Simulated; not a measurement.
Values for one crystal, relaxed and computed with plane-wave PAW r²SCAN; other levels are named.

```yaml
volume_per_atom: 22.92 Å³
electronic_character: no gap, with almost no states at the Fermi level (zero-gap or semimetallic)
Gap with spin–orbit coupling: none (metallic)
Density of states at the Fermi level: 0.01 states/eV per atom (mean over ±0.08 eV)
Bulk modulus (Birch–Murnaghan fit): 117 GPa
Formation energy from the elements (no fitted shifts): -0.53 eV/atom
Pressure derivative B′: 5.3
```

Problem. Which of these materials gives this?
A) In2SbAs, R3m (In on 3a, In on 3a, Sb on 3a, As on 3a)
B) HoSb, rock salt
C) Sb2Pt, Pa-3 (Pt on 4a, Sb on 8c)
D) LuSb, rock salt

Solution. C, Sb2Pt, Pa-3 (Pt on 4a, Sb on 8c)

Symmetry was held in the r²SCAN relaxation. No spin polarisation was allowed. The measured gap is 0.11 eV (0 K or low temperature; as given in Y. Saeed, N. Singh, D. Parker et al., Journal of Applied Physics (2013), arXiv:1402.4256), which this level misses. The references are the lowest solids computed at this level, not always the standard phases. Spin–orbit coupling is left out wherever it is not named.

Potentials: the later of the program's two PAW sets.
